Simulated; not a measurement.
# CHNa (singlet): correlated methods under varied settings at angle Na2–C1–H3 = 122.3°, part 2 of 2

Gaussian basis; the settings change from run to run.

## 10. MRCISD+Q(relaxed)(4,5)/6-31G

The input, in.yaml:

```yaml
crystal:
  periodic: [false, false, false]
  atoms:
    - {symbol: C, position_ang: [0.000000, 0.006088, 1.489715]}
    - {symbol: Na, position_ang: [0.000000, -0.045475, -0.868895]}
    - {symbol: H, position_ang: [0.000000, 0.964678, 2.066779]}
basis:
  gaussian: {orbitals: 6-31G, point_charges: [{charge: -0.50, position_ang: [2.635, 0.636, -0.513]}]}
correlation: {method: fic_mrcisd_q_relaxed, electrons: outside_noble_gas, active_space: {window: {electrons: 4, orbitals: 5}, states: [{multiplicity: 1, weights: [1, 0.5, 0.5, 1]}], root: 3}}
```

The run is started by

```
dft run in.yaml --threads 1 --pin off --events-out ev --progress --plain --max-ram 2393MiB
```

Standard output:

```text
Functional definition: HF
  name "HF"
  cite "Fock, Z. Phys. 61, 126 (1930) doi:10.1007/BF01340294"
  parent pbe
  exchange = exact_x
  correlation = 0
505 factors; integrals over basis functions are off by at most 2.2e-7 eV
mean field evaluation 1: about -5444.3540 eV, gradient 1.2e1 eV
mean field evaluation 2: about -5444.3619 eV, gradient 1.2e1 eV
mean field evaluation 4: about -5444.9189 eV, gradient 9.1e-1 eV
mean field evaluation 8: about -5444.9286 eV, gradient 1.1e-2 eV
mean field evaluation 16: about -5444.4702 eV, gradient 1.8e0 eV
mean field -5444.92855719 eV, -200.0974337714 hartree, gradient 1.8e-6 eV, S^2 0.000000; 4 other end points of the search recorded, 0 dependent functions left out; unrestricted orbitals would lower it
[... 1 line left out ...]
state -5445.95845950 eV, -200.1352819836 hartree
state -5445.64386714 eV, -200.1237209274 hartree
state -5444.70819364 eV, -200.0893355605 hartree
state -5444.65203391 eV, -200.0872717286 hartree
contracted CI cycle   1: correlation 0.00000000 eV, 0.0000000000 hartree, residual 8.99e0 eV
contracted CI cycle   2: correlation -1.52351119 eV, -0.0559880036 hartree, residual 2.31e0 eV
contracted CI cycle   3: correlation -1.62821152 eV, -0.0598356697 hartree, residual 1.12e0 eV
contracted CI cycle   4: correlation -1.65818577 eV, -0.0609372029 hartree, residual 4.80e-1 eV
contracted CI cycle   5: correlation -1.66509941 eV, -0.0611912746 hartree, residual 2.81e-1 eV
contracted CI cycle   6: correlation -1.66730852 eV, -0.0612724581 hartree, residual 1.49e-1 eV
contracted CI cycle   7: correlation -1.66805478 eV, -0.0612998827 hartree, residual 8.77e-2 eV
contracted CI cycle   8: correlation -1.66824247 eV, -0.0613067801 hartree, residual 4.76e-2 eV
contracted CI cycle   9: correlation -1.66830444 eV, -0.0613090575 hartree, residual 2.50e-2 eV
contracted CI cycle  10: correlation -1.66832367 eV, -0.0613097642 hartree, residual 1.54e-2 eV
contracted CI cycle  11: correlation -1.66833139 eV, -0.0613100479 hartree, residual 8.57e-3 eV
contracted CI cycle  12: correlation -1.66833483 eV, -0.0613101743 hartree, residual 6.73e-3 eV
contracted CI cycle  13: correlation -1.66833663 eV, -0.0613102404 hartree, residual 4.72e-3 eV
contracted CI cycle  14: correlation -1.66833725 eV, -0.0613102631 hartree, residual 2.46e-3 eV
contracted CI cycle  15: correlation -1.66833740 eV, -0.0613102688 hartree, residual 1.13e-3 eV
state -5445.95845950 eV, -200.1352819836 hartree; corrected -5447.72403763 eV, -200.2001657829 hartree
contracted CI cycle   1: correlation 0.00000000 eV, 0.0000000000 hartree, residual 9.00e0 eV
contracted CI cycle   2: correlation -1.52483451 eV, -0.0560366348 hartree, residual 2.26e0 eV
contracted CI cycle   3: correlation -1.62818451 eV, -0.0598346770 hartree, residual 1.03e0 eV
contracted CI cycle   4: correlation -1.65411306 eV, -0.0607875337 hartree, residual 4.66e-1 eV
contracted CI cycle   5: correlation -1.66034086 eV, -0.0610164013 hartree, residual 2.84e-1 eV
contracted CI cycle   6: correlation -1.66288173 eV, -0.0611097764 hartree, residual 1.64e-1 eV
contracted CI cycle   7: correlation -1.66393431 eV, -0.0611484579 hartree, residual 1.28e-1 eV
contracted CI cycle   8: correlation -1.66443101 eV, -0.0611667116 hartree, residual 8.11e-2 eV
contracted CI cycle   9: correlation -1.66469469 eV, -0.0611764017 hartree, residual 5.80e-2 eV
contracted CI cycle  10: correlation -1.66485887 eV, -0.0611824349 hartree, residual 6.21e-2 eV
contracted CI cycle  11: correlation -1.66505791 eV, -0.0611897496 hartree, residual 5.86e-2 eV
contracted CI cycle  12: correlation -1.66525248 eV, -0.0611969000 hartree, residual 5.34e-2 eV
contracted CI cycle  13: correlation -1.66535268 eV, -0.0612005821 hartree, residual 2.96e-2 eV
contracted CI cycle  14: correlation -1.66537904 eV, -0.0612015511 hartree, residual 1.32e-2 eV
contracted CI cycle  15: correlation -1.66538473 eV, -0.0612017599 hartree, residual 7.81e-3 eV
contracted CI cycle  16: correlation -1.66538649 eV, -0.0612018248 hartree, residual 4.38e-3 eV
[... 358 lines left out ...]
contracted CI cycle  95: correlation -1.84778372 eV, -0.0679047994 hartree, residual 3.22e-2 eV
contracted CI cycle  96: correlation -1.84762762 eV, -0.0678990628 hartree, residual 8.64e-2 eV
contracted CI cycle  97: correlation -1.84773040 eV, -0.0679028398 hartree, residual 1.91e-2 eV
contracted CI cycle  98: correlation -1.84774134 eV, -0.0679032418 hartree, residual 9.93e-3 eV
contracted CI cycle  99: correlation -1.84774575 eV, -0.0679034040 hartree, residual 6.93e-3 eV
contracted CI cycle 100: correlation -1.84774957 eV, -0.0679035443 hartree, residual 8.37e-3 eV
contracted CI cycle 101: correlation -1.84776428 eV, -0.0679040850 hartree, residual 3.11e-2 eV
contracted CI cycle 102: correlation -1.84773460 eV, -0.0679029942 hartree, residual 1.43e-2 eV
contracted CI cycle 103: correlation -1.84774114 eV, -0.0679032344 hartree, residual 7.50e-3 eV
contracted CI cycle 104: correlation -1.84774325 eV, -0.0679033118 hartree, residual 3.84e-3 eV
contracted CI cycle 105: correlation -1.84774440 eV, -0.0679033542 hartree, residual 4.62e-3 eV
contracted CI cycle 106: correlation -1.84774598 eV, -0.0679034123 hartree, residual 5.98e-3 eV
contracted CI cycle 107: correlation -1.84769634 eV, -0.0679015880 hartree, residual 1.42e-1 eV
contracted CI cycle 108: correlation -1.84774173 eV, -0.0679032561 hartree, residual 5.65e-3 eV
contracted CI cycle 109: correlation -1.84774290 eV, -0.0679032993 hartree, residual 2.98e-3 eV
contracted CI cycle 110: correlation -1.84774339 eV, -0.0679033170 hartree, residual 2.28e-3 eV
contracted CI cycle 111: correlation -1.84774375 eV, -0.0679033304 hartree, residual 2.66e-3 eV
contracted CI cycle 112: correlation -1.84774472 eV, -0.0679033661 hartree, residual 5.76e-3 eV
contracted CI cycle 113: correlation -1.84774140 eV, -0.0679032441 hartree, residual 1.03e-2 eV
contracted CI cycle 114: correlation -1.84774298 eV, -0.0679033020 hartree, residual 2.08e-3 eV
contracted CI cycle 115: correlation -1.84774321 eV, -0.0679033106 hartree, residual 1.84e-3 eV
contracted CI cycle 116: correlation -1.84774333 eV, -0.0679033150 hartree, residual 1.05e-3 eV
contracted CI cycle 117: correlation -1.84774346 eV, -0.0679033197 hartree, residual 1.89e-3 eV
contracted CI cycle 118: correlation -1.84774419 eV, -0.0679033467 hartree, residual 7.33e-3 eV
contracted CI cycle 119: correlation -1.84774304 eV, -0.0679033043 hartree, residual 2.19e-3 eV
contracted CI cycle 120: correlation -1.84774319 eV, -0.0679033099 hartree, residual 1.11e-3 eV
contracted CI cycle 121: correlation -1.84774325 eV, -0.0679033119 hartree, residual 7.91e-4 eV
contracted CI cycle 122: correlation -1.84774328 eV, -0.0679033132 hartree, residual 6.97e-4 eV
contracted CI cycle 123: correlation -1.84774334 eV, -0.0679033152 hartree, residual 1.44e-3 eV
contracted CI cycle 124: correlation -1.84774260 eV, -0.0679032882 hartree, residual 8.57e-3 eV
contracted CI cycle 125: correlation -1.84774321 eV, -0.0679033104 hartree, residual 1.07e-3 eV
contracted CI cycle 126: correlation -1.84774324 eV, -0.0679033115 hartree, residual 4.34e-4 eV
contracted CI cycle 127: correlation -1.84774325 eV, -0.0679033120 hartree, residual 4.65e-4 eV
contracted CI cycle 128: correlation -1.84774326 eV, -0.0679033124 hartree, residual 4.09e-4 eV
contracted CI cycle 129: correlation -1.84774329 eV, -0.0679033135 hartree, residual 1.21e-3 eV
contracted CI cycle 130: correlation -1.84774321 eV, -0.0679033106 hartree, residual 1.09e-3 eV
contracted CI cycle 131: correlation -1.84774324 eV, -0.0679033115 hartree, residual 3.90e-4 eV
contracted CI cycle 132: correlation -1.84774324 eV, -0.0679033117 hartree, residual 2.34e-4 eV
contracted CI cycle 133: correlation -1.84774325 eV, -0.0679033119 hartree, residual 2.20e-4 eV
contracted CI cycle 134: correlation -1.84774325 eV, -0.0679033120 hartree, residual 2.89e-4 eV
contracted CI cycle 135: correlation -1.84774336 eV, -0.0679033160 hartree, residual 6.58e-3 eV
contracted CI cycle 136: correlation -1.84774324 eV, -0.0679033116 hartree, residual 2.98e-4 eV
contracted CI cycle 137: correlation -1.84774324 eV, -0.0679033117 hartree, residual 1.98e-4 eV
contracted CI cycle 138: correlation -1.84774324 eV, -0.0679033118 hartree, residual 1.06e-4 eV
state -5444.50378886 eV, -200.0818238232 hartree; corrected -5446.46784595 eV, -200.1540015900 hartree
state -5445.95845950 eV, -200.1352819836 hartree; corrected -5447.72403763 eV, -200.2001657829 hartree
state -5445.64386714 eV, -200.1237209274 hartree; corrected -5447.41246229 eV, -200.1887156002 hartree
state -5444.70819364 eV, -200.0893355605 hartree; corrected -5446.55606266 eV, -200.1572434944 hartree
state -5444.65203391 eV, -200.0872717286 hartree; corrected -5446.53506792 eV, -200.1564719518 hartree
the orbitals are reached from those of the next higher spin: the first search ends at -5445.24962089 eV, -200.1092326450 hartree
Total energy: -5446.53506792 eV, -200.1564719518 hartree
```

Run time: 8.5 s. Hardware: 1 thread of Arm Neoverse N1, shared host.

From the report: 100 determinants; active occupations (of the averaged states) 1.94, 1.01, 0.60, 0.43, 0.02.

## 11. The runs in one table

 † marks a result that the program doubts.

| level | correlated | functions | energy (eV) | time |
| --- | --- | --- | --- | --- |
| CCSD on RHF/cc-pVTZ | all | 78 | -5451.1509 | 3.9 s |
| CCSD on RHF/6-31G | valence | 24 | -5447.1930 | 0.48 s |
| MP2 on RHF/def2-SVP | outside noble gas | 34 | -5445.8596 | 0.66 s |
| CISD/6-31G (relativity set) | outside noble gas | 24 | -5452.6250 | 1.1 s |
| BCCD on UHF/cc-pVDZ † | outside noble gas | 37 | -5450.0099 | 9 s |
| CASCI(4,5)/STO-3G |  | 15 | -5376.3954 | 0.09 s |
| CCSD on RHF/6-31G | all | 24 | -5447.2208 | 0.72 s |
| CCSD/6-31G (on PBE orbitals) † | valence | 24 | -5448.0038 | 16 s |
| MRCISD+Q(relaxed)(4,5)/6-31G (excited root 3 of an average, beside a point charge) | outside noble gas | 24 | -5446.5351 | 8.5 s |

## 12. Results

What follows sums up all 2 parts.

```
quantity                                 value
    runs                                     9
quickest             CASCI(4,5)/STO-3G, 0.09 s
 slowest  CCSD/6-31G (on PBE orbitals) †, 16 s
```

**Reading.** Total energies in different bases, with other cores or another treatment of relativity can't be set against each other. CCSD/6-31G (on PBE orbitals) † took 178 times as long as CASCI(4,5)/STO-3G; the jobs differ in more than the method.
